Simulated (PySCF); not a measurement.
# CCl4: electronic structure in real space, part 4 of 4

For CCl4, the scripts below analyse its density (charges, bond critical points, surface potential), pull one bond apart with RHF, UHF and CASSCF, compute its lowest excited states, localise its valence orbitals and see where an electron leaves and enters.

PySCF 2.14.0; Gaussian basis, gas phase.

## Step 10: Removing and adding an electron (wB97X/6-311+g**)

input.py

```python
import numpy as np
from pyscf import gto, scf, dft
from pyscf.scf import atom_ks, atom_hf
from scipy.linalg import block_diag

def solve(mol, dm0=None, hcore=None):
    mf = (dft.UKS if mol.spin else dft.RKS)(mol, xc='wb97x')
    mf.grids.level = 3
    mf = mf.density_fit(auxbasis='def2-universal-jkfit')
    mf.conv_tol, mf.max_cycle = 1e-8, 80
    if hcore is not None:
        mf.get_hcore = lambda *args: hcore
    mf.kernel(dm0)
    if not mf.converged:
        mf = mf.newton().run(mf.mo_coeff, mf.mo_occ, max_cycle=30)
    assert mf.converged, 'SCF not converged'
    return mf

mol = gto.M(atom='''
Cl     1.02148    -1.42151     0.25565
C      0.00021    -0.00004     0.00011
Cl     1.02121     1.42171    -0.25568
Cl    -1.02137    -0.25580    -1.42136
Cl    -1.02140     0.25562     1.42136
''', basis='6-311+g**', charge=0, spin=0, verbose=4)
mf = solve(mol)
out = dict(e0=mf.e_tot, dm0=mf.make_rdm1(), c=mf.mo_coeff, occ=mf.mo_occ, eps=mf.mo_energy)
for name, dq, spin in [('cation', 1, 1), ('anion', -1, 1)]:
    ion = mol.copy().set(charge=mol.charge + dq, spin=spin).build()
    mi = solve(ion)
    if spin and dq > 0 and mol.nao < 130:
        c, _, stable, _ = mi.stability(return_status=True)
        if not stable:
            mi = solve(ion, mi.make_rdm1(c, mi.mo_occ))
    print(name, 'vertical energy change / eV', (mi.e_tot - mf.e_tot) * 27.211386)
    out.update({'e_' + name: mi.e_tot, 'dm_' + name: mi.make_rdm1(), 's2_' + name: mi.spin_square()[0], 'eps_' + name: mi.mo_energy, 'occ_' + name: mi.mo_occ})
# spherically averaged free atoms, for the promolecule
atm = atom_ks.get_atm_nrks(mol, xc='wb97x')
pro = block_diag(*[(atm[a[0]][2] * atm[a[0]][3]) @ atm[a[0]][2].T for a in mol._atom])
np.savez('result.npz', pro=pro, **out)
```

Started as:

```bash
$ OMP_NUM_THREADS=1 python input.py
```

Log:

```text
[ENV] PYSCF_TMPDIR <dir>
[ENV] PYSCF_MAX_MEMORY 1650
[INPUT] verbose = 4
[INPUT] num. atoms = 5
[INPUT] num. electrons = 74
[INPUT] charge = 0
[INPUT] spin (= nelec alpha-beta = 2S) = 0
[INPUT] symmetry False subgroup None
[INPUT] Mole.unit = angstrom
[INPUT] Symbol           X                Y                Z      unit          X                Y                Z       unit  Magmom
[INPUT]  1 Cl     1.021480000000  -1.421510000000   0.255650000000 AA    1.930317441721  -2.686264583330   0.483108483745 Bohr   0.0
[INPUT]  2 C      0.000210000000  -0.000040000000   0.000110000000 AA    0.000396842486  -0.000075589045   0.000207869874 Bohr   0.0
[INPUT]  3 Cl     1.021210000000   1.421710000000  -0.255680000000 AA    1.929807215667   2.686642528555  -0.483165175529 Bohr   0.0
[INPUT]  4 Cl    -1.021370000000  -0.255800000000  -1.421360000000 AA   -1.930109571847  -0.483391942664  -2.685981124412 Bohr   0.0
[INPUT]  5 Cl    -1.021400000000   0.255620000000   1.421360000000 AA   -1.930166263631   0.483051791961   2.685981124412 Bohr   0.0

nuclear repulsion = 439.703424797219
number of shells = 66
number of NR pGTOs = 243
number of NR cGTOs = 142
basis = 6-311+g**
ecp = {}

******** <class 'pyscf.df.df_jk.DFRKS'> ********
method = DFRKS
initial guess = minao
damping factor = 0
level_shift factor = 0
DIIS = <class 'pyscf.scf.diis.CDIIS'>
diis_start_cycle = 1
diis_space = 8
diis_damp = 0
SCF conv_tol = 1e-08
SCF conv_tol_grad = None
SCF max_cycles = 80
direct_scf = False
XC library pyscf.dft.libxc version 7.0.0
    S. Lehtola, C. Steigemann, M. J.T. Oliveira, and M. A.L. Marques.,  SoftwareX 7, 1–5 (2018)
XC functionals = wb97x
    J.-D. Chai and M. Head-Gordon.,  J. Chem. Phys. 128, 084106 (2008)
radial grids:
    Treutler-Ahlrichs [JCP 102, 346 (1995); DOI:10.1063/1.469408] (M4) radial grids

becke partition: Becke, JCP 88, 2547 (1988); DOI:10.1063/1.454033
pruning grids: <function nwchem_prune at 0x71ebbde67600>
grids dens level: 3
symmetrized grids: False
atomic radii adjust function: <function treutler_atomic_radii_adjust at 0x71ebbde67ba0>
small_rho_cutoff = 0
Set gradient conv threshold to 0.0001
Initial guess from minao.
tot grids = 89640
******** <class 'pyscf.df.df.DF'> ********
auxbasis = def2-universal-jkfit
******** <class 'pyscf.df.df.DF'> ********
auxbasis = auxmol.basis = def2-universal-jkfit
init E= -1879.50064074677
[... the frontier-level lines of each cycle are left out ...]
cycle= 1 E= -1878.67119909509  delta_E= 0.829  |g|= 0.946  |ddm|= 2.62
cycle= 2 E= -1878.49782599562  delta_E= 0.173  |g|= 1.41  |ddm|= 1.72
cycle= 3 E= -1878.9083620584  delta_E= -0.411  |g|= 0.0572  |ddm|= 1.32
cycle= 4 E= -1878.90939226194  delta_E= -0.00103  |g|= 0.00965  |ddm|= 0.137
cycle= 5 E= -1878.90945042144  delta_E= -5.82e-05  |g|= 0.00256  |ddm|= 0.0537
cycle= 6 E= -1878.90945466402  delta_E= -4.24e-06  |g|= 0.000698  |ddm|= 0.0171
cycle= 7 E= -1878.90945504721  delta_E= -3.83e-07  |g|= 0.000155  |ddm|= 0.00604
cycle= 8 E= -1878.90945505874  delta_E= -1.15e-08  |g|= 2.65e-05  |ddm|= 0.000663
cycle= 9 E= -1878.90945505927  delta_E= -5.28e-10  |g|= 4.33e-06  |ddm|= 0.00017
Extra cycle  E= -1878.90945505927  delta_E= -1.36e-12  |g|= 3.48e-06  |ddm|= 4.39e-05
converged SCF energy = -1878.90945505927

******** <class 'pyscf.df.df_jk.DFUKS'> ********
method = DFUKS
initial guess = minao
damping factor = 0
level_shift factor = 0
DIIS = <class 'pyscf.scf.diis.CDIIS'>
diis_start_cycle = 1
diis_space = 8
diis_damp = 0
SCF conv_tol = 1e-08
SCF conv_tol_grad = None
SCF max_cycles = 80
direct_scf = False
number electrons alpha = 37  beta = 36
XC library pyscf.dft.libxc version 7.0.0
    S. Lehtola, C. Steigemann, M. J.T. Oliveira, and M. A.L. Marques.,  SoftwareX 7, 1–5 (2018)
XC functionals = wb97x
    J.-D. Chai and M. Head-Gordon.,  J. Chem. Phys. 128, 084106 (2008)
radial grids:
    Treutler-Ahlrichs [JCP 102, 346 (1995); DOI:10.1063/1.469408] (M4) radial grids

becke partition: Becke, JCP 88, 2547 (1988); DOI:10.1063/1.454033
pruning grids: <function nwchem_prune at 0x71ebbde67600>
grids dens level: 3
symmetrized grids: False
atomic radii adjust function: <function treutler_atomic_radii_adjust at 0x71ebbde67ba0>
small_rho_cutoff = 0
Set gradient conv threshold to 0.0001
tot grids = 89640
******** <class 'pyscf.df.df.DF'> ********
auxbasis = def2-universal-jkfit
******** <class 'pyscf.df.df.DF'> ********
auxbasis = auxmol.basis = def2-universal-jkfit
init E= -1879.50064074677



cycle= 1 E= -1878.18408306724  delta_E= 1.32  |g|= 0.723  |ddm|= 1.92
cycle= 2 E= -1877.99633182004  delta_E= 0.188  |g|= 1.07  |ddm|= 1.44
cycle= 3 E= -1878.47375852975  delta_E= -0.477  |g|= 0.058  |ddm|= 0.96
cycle= 4 E= -1878.47536502982  delta_E= -0.00161  |g|= 0.0205  |ddm|= 0.115
cycle= 5 E= -1878.47556220953  delta_E= -0.000197  |g|= 0.0042  |ddm|= 0.0398
cycle= 6 E= -1878.47558706342  delta_E= -2.49e-05  |g|= 0.003  |ddm|= 0.0158
cycle= 7 E= -1878.47559618778  delta_E= -9.12e-06  |g|= 0.00107  |ddm|= 0.0075
cycle= 8 E= -1878.47560357733  delta_E= -7.39e-06  |g|= 0.000888  |ddm|= 0.00718
...
DIIS = <class 'pyscf.scf.diis.CDIIS'>
diis_start_cycle = 1
diis_space = 8
diis_damp = 0
SCF conv_tol = 1e-08
SCF conv_tol_grad = None
SCF max_cycles = 80
direct_scf = False
number electrons alpha = 38  beta = 37
XC library pyscf.dft.libxc version 7.0.0
    S. Lehtola, C. Steigemann, M. J.T. Oliveira, and M. A.L. Marques.,  SoftwareX 7, 1–5 (2018)
XC functionals = wb97x
    J.-D. Chai and M. Head-Gordon.,  J. Chem. Phys. 128, 084106 (2008)
radial grids:
    Treutler-Ahlrichs [JCP 102, 346 (1995); DOI:10.1063/1.469408] (M4) radial grids

becke partition: Becke, JCP 88, 2547 (1988); DOI:10.1063/1.454033
pruning grids: <function nwchem_prune at 0x71ebbde67600>
grids dens level: 3
symmetrized grids: False
atomic radii adjust function: <function treutler_atomic_radii_adjust at 0x71ebbde67ba0>
small_rho_cutoff = 0
Set gradient conv threshold to 0.0001
tot grids = 89640
******** <class 'pyscf.df.df.DF'> ********
auxbasis = def2-universal-jkfit
******** <class 'pyscf.df.df.DF'> ********
auxbasis = auxmol.basis = def2-universal-jkfit
init E= -1879.50064074677


cycle= 1 E= -1878.76518304795  delta_E= 0.735  |g|= 0.503  |ddm|= 45.2
cycle= 2 E= -1878.72746451892  delta_E= 0.0377  |g|= 0.631  |ddm|= 15.2
cycle= 3 E= -1878.89619236474  delta_E= -0.169  |g|= 0.042  |ddm|= 32.8
cycle= 4 E= -1878.89705054392  delta_E= -0.000858  |g|= 0.0177  |ddm|= 0.903
cycle= 5 E= -1878.89725261295  delta_E= -0.000202  |g|= 0.00406  |ddm|= 5.71
cycle= 6 E= -1878.89728568122  delta_E= -3.31e-05  |g|= 0.00104  |ddm|= 3.66
cycle= 7 E= -1878.8972895021  delta_E= -3.82e-06  |g|= 0.000344  |ddm|= 1.88
cycle= 8 E= -1878.89728997555  delta_E= -4.73e-07  |g|= 0.000125  |ddm|= 0.721
cycle= 9 E= -1878.89729005766  delta_E= -8.21e-08  |g|= 4.51e-05  |ddm|= 0.231
cycle= 10 E= -1878.89729007402  delta_E= -1.64e-08  |g|= 2.16e-05  |ddm|= 0.0159
cycle= 11 E= -1878.89729007788  delta_E= -3.85e-09  |g|= 1.2e-05  |ddm|= 0.0101
Extra cycle  E= -1878.89729007839  delta_E= -5.1e-10  |g|= 9e-06  |ddm|= 0.00282
converged SCF energy = -1878.89729007839  <S^2> = 0.75214547  2S+1 = 2.0021443
anion vertical energy change / eV 0.331025990513909
Spherically averaged atomic KS for {'C', 'Cl'}

******** <class 'pyscf.scf.atom_ks.AtomSphAverageRKS'> ********
method = AtomSphAverageRKS
initial guess = vsap
damping factor = 0
level_shift factor = 0
diis_start_cycle = 1
diis_space = 12
SCF conv_tol = 1e-09
SCF conv_tol_grad = None
SCF max_cycles = 50
direct_scf = True
direct_scf_tol = 1e-13
XC library pyscf.dft.libxc version 7.0.0
    S. Lehtola, C. Steigemann, M. J.T. Oliveira, and M. A.L. Marques.,  SoftwareX 7, 1–5 (2018)
XC functionals = wb97x
    J.-D. Chai and M. Head-Gordon.,  J. Chem. Phys. 128, 084106 (2008)
radial grids:
    Treutler-Ahlrichs [JCP 102, 346 (1995); DOI:10.1063/1.469408] (M4) radial grids

becke partition: Becke, JCP 88, 2547 (1988); DOI:10.1063/1.454033
pruning grids: <function nwchem_prune at 0x71ebbde67600>
grids dens level: 3
symmetrized grids: False
atomic radii adjust function: <function treutler_atomic_radii_adjust at 0x71ebbde67ba0>
User specified grid scheme (100, 434)
small_rho_cutoff = 0
Set gradient conv threshold to 3.16228e-05
tot grids = 23744
init E= -20.3020374206915
cycle= 1 E= -20.309352797571  delta_E= -0.00732  |g|=    0  |ddm|= 0.106
cycle= 2 E= -20.3095927160802  delta_E= -0.00024  |g|=    0  |ddm|= 0.0543
cycle= 3 E= -20.3096323019873  delta_E= -3.96e-05  |g|=    0  |ddm|= 0.0192
cycle= 4 E= -20.3096403108264  delta_E= -8.01e-06  |g|=    0  |ddm|= 0.0102
cycle= 5 E= -20.3096419794724  delta_E= -1.67e-06  |g|=    0  |ddm|= 0.00428
cycle= 6 E= -20.3096423293205  delta_E= -3.5e-07  |g|=    0  |ddm|= 0.00206
cycle= 7 E= -20.3096424028095  delta_E= -7.35e-08  |g|=    0  |ddm|= 0.000919
cycle= 8 E= -20.3096424182543  delta_E= -1.54e-08  |g|=    0  |ddm|= 0.000427
cycle= 9 E= -20.309642421501  delta_E= -3.25e-09  |g|=    0  |ddm|= 0.000194
cycle= 10 E= -20.3096424223376  delta_E= -8.37e-10  |g|=    0  |ddm|= 5.04e-05
Extra cycle  E= -20.3096424223589  delta_E= -2.14e-11  |g|=    0  |ddm|= 1.61e-05
Atomic HF for atom  Cl  converged. SCF energy = -20.3096424223589

******** <class 'pyscf.scf.atom_ks.AtomSphAverageRKS'> ********
method = AtomSphAverageRKS
initial guess = vsap
damping factor = 0
level_shift factor = 0
diis_start_cycle = 1
diis_space = 12
SCF conv_tol = 1e-09
SCF conv_tol_grad = None
SCF max_cycles = 50
direct_scf = True
direct_scf_tol = 1e-13
XC library pyscf.dft.libxc version 7.0.0
    S. Lehtola, C. Steigemann, M. J.T. Oliveira, and M. A.L. Marques.,  SoftwareX 7, 1–5 (2018)
XC functionals = wb97x
    J.-D. Chai and M. Head-Gordon.,  J. Chem. Phys. 128, 084106 (2008)
radial grids:
    Treutler-Ahlrichs [JCP 102, 346 (1995); DOI:10.1063/1.469408] (M4) radial grids

becke partition: Becke, JCP 88, 2547 (1988); DOI:10.1063/1.454033
pruning grids: <function nwchem_prune at 0x71ebbde67600>
grids dens level: 3
symmetrized grids: False
atomic radii adjust function: <function treutler_atomic_radii_adjust at 0x71ebbde67ba0>
User specified grid scheme (100, 434)
small_rho_cutoff = 0
Set gradient conv threshold to 3.16228e-05
tot grids = 24752
init E= 402.167028487008
cycle= 1 E= 402.12000362566  delta_E= -0.047  |g|=    0  |ddm|= 0.533
cycle= 2 E= 402.108868726636  delta_E= -0.0111  |g|=    0  |ddm|= 0.285
cycle= 3 E= 402.106013356708  delta_E= -0.00286  |g|=    0  |ddm|= 0.139
cycle= 4 E= 402.10529441592  delta_E= -0.000719  |g|=    0  |ddm|= 0.0722
cycle= 5 E= 402.105118441769  delta_E= -0.000176  |g|=    0  |ddm|= 0.035
cycle= 6 E= 402.105074371616  delta_E= -4.41e-05  |g|=    0  |ddm|= 0.0178
cycle= 7 E= 402.105063428465  delta_E= -1.09e-05  |g|=    0  |ddm|= 0.00879
cycle= 8 E= 402.105060689432  delta_E= -2.74e-06  |g|=    0  |ddm|= 0.00442
cycle= 9 E= 402.105060006707  delta_E= -6.83e-07  |g|=    0  |ddm|= 0.0022
cycle= 10 E= 402.10505983584  delta_E= -1.71e-07  |g|=    0  |ddm|= 0.0011
cycle= 11 E= 402.105059793206  delta_E= -4.26e-08  |g|=    0  |ddm|= 0.000551
cycle= 12 E= 402.105059782535  delta_E= -1.07e-08  |g|=    0  |ddm|= 0.000275
cycle= 13 E= 402.105059779857  delta_E= -2.68e-09  |g|=    0  |ddm|= 0.000137
cycle= 14 E= 402.105059778999  delta_E= -8.58e-10  |g|=    0  |ddm|= 3.97e-05
Extra cycle  E= 402.105059778989  delta_E= -1.06e-11  |g|=    0  |ddm|= 8.67e-06
Atomic HF for atom  C  converged. SCF energy = 402.105059778989
```

It took 50 s on 1 thread of Intel Xeon Platinum 8488C (Sapphire Rapids), shared host; peak memory 0.72 GiB.

## Step 11: Outcome

What follows sums up all 4 parts.

```
                                              quantity            value
                           dipole moment (HF/def2-svp)           0.00 D
                              HOMO, LUMO (HF/def2-svp)  -12.46, 3.68 eV
       lowest singlet excitation (CAM-B3LYP/def2-svpd)          6.35 eV
localised occupied orbitals above −45 eV (PBE0/6-31g*)               16
```

In words: At HF/def2-svp: The highest Hirshfeld charge is on C2 (+0.12 e), the lowest on Cl1, Cl3, Cl4 and Cl5 (−0.03 e). All values hold at the given geometry, in the gas phase.
